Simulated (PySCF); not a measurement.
**NClO (nitrosyl chloride): PBE/cc-pVTZ**

What is the vertical ionisation energy of NClO (nitrosyl chloride) at PBE/cc-pVTZ? Input form: a Python script.

The results are computed with PySCF 2.14.0.

1 further run of the same task is left out (set aside as unsound or not needed).

**What was measured.**

From NIST CCCBDB, for the gas: dipole moment 1.9 D.

The results are compared with them further down.

**1. The molecule**

The species is NClO (3 atoms), meant as a singlet with charge 0. SMILES: `O=NCl`. Geometry: relaxed at PBE0-D4/def2-TZVP.

Bond lengths: O1–N2 1.127 Å, N2–Cl3 1.944 Å. Angles: O1–N2–Cl3 113.9°.

**2. A single-point energy at PBE/cc-pVTZ**

Contents of calc.py:

```python
from pyscf import gto, dft

mol = gto.Mole()
mol.atom = '''
O      1.889877    -0.639351     0.971092
N      0.098360    -1.132985    -0.067728
Cl    -1.988238     1.772374    -0.903365
'''
mol.max_memory = 1860
mol.basis = 'cc-pvtz'
mol.spin = 0
mol.charge = 0
mol.unit = 'bohr'
mol.verbose = 3
mol.build()

mf = dft.RKS(mol, xc='pbe')
mf.conv_tol = 1e-10
mf.grids.level = 5
mf.kernel()
if not mf.converged:
    mf = mf.newton().run(mf.mo_coeff, mf.mo_occ)

etot = mf.e_tot
print('Final energy', etot)
```

Run with:

```
$ OMP_NUM_THREADS=1 python calc.py
```

Log:

```text
converged SCF energy = -589.857198509719
Final energy -589.8571985097192
```

Wall time 11 s (1 thread of Arm Neoverse V1, shared host); peak memory 0.45 GiB.

**3. The doublet cation, same level**

Contents of job.py:

```python
from pyscf import gto, dft

molecule = gto.M(
    atom='''
O        1.000080      -0.338330       0.513880
N        0.052050      -0.599550      -0.035840
Cl      -1.052130       0.937900      -0.478040
''',
    charge=1,
    basis='cc-pvtz',
    verbose=3,
    spin=1,
    max_memory=1860,
)

ks = dft.UKS(molecule, xc='pbe')
ks.grids.level = 5
ks.conv_tol = 1e-10
ks.kernel()
if not ks.converged:
    ks = ks.newton().run(ks.mo_coeff, ks.mo_occ)

etot = ks.e_tot
print('E = %.10f Eh' % etot)
```

Run with:

```
$ OMP_NUM_THREADS=1 python job.py
```

Log:

```text
WARN: HOMO -0.278532541070287 >= LUMO -0.278532541070286

converged SCF energy = -589.44653087493  <S^2> = 0.75656901  2S+1 = 2.0065583
E = -589.4465308749 Eh
```

It took 24 s on 1 thread of Arm Neoverse V1, shared host; peak memory 0.46 GiB.

**4. What came out**

At PBE/cc-pVTZ:

```
                                          quantity          value
                        singlet NClO: total energy  -589.85720 Eh
                       singlet NClO: dipole moment         1.68 D
                         singlet NClO: HOMO energy       -7.21 eV
                         singlet NClO: LUMO energy       -4.69 eV
                       singlet NClO: HOMO–LUMO gap        2.52 eV
                      doublet cation: total energy  -589.44653 Eh
doublet cation: HOMO energy (highest over α and β)      -15.68 eV
 doublet cation: LUMO energy (lowest over α and β)      -15.13 eV
                              doublet cation: ⟨S²⟩          0.757
vertical ionisation energy (to the doublet cation)      11.175 eV
```

In words: The vertical ionisation energy comes to 11.17 eV (258 kcal/mol). −ε(HOMO) before ionisation, 7.21 eV, is 3.96 eV below this ionisation energy. Mulliken charges (singlet NClO) run from -0.16 on Cl3 to +0.08 on N2; they depend strongly on the basis. At PBE/cc-pVTZ: Experiment gives 1.90 D for the dipole moment (NIST CCCBDB), so the computed value is 0.22 D (11 %) too low. Mulliken charges (doublet cation) run from +0.28 on O1 to +0.41 on Cl3; they depend strongly on the basis.
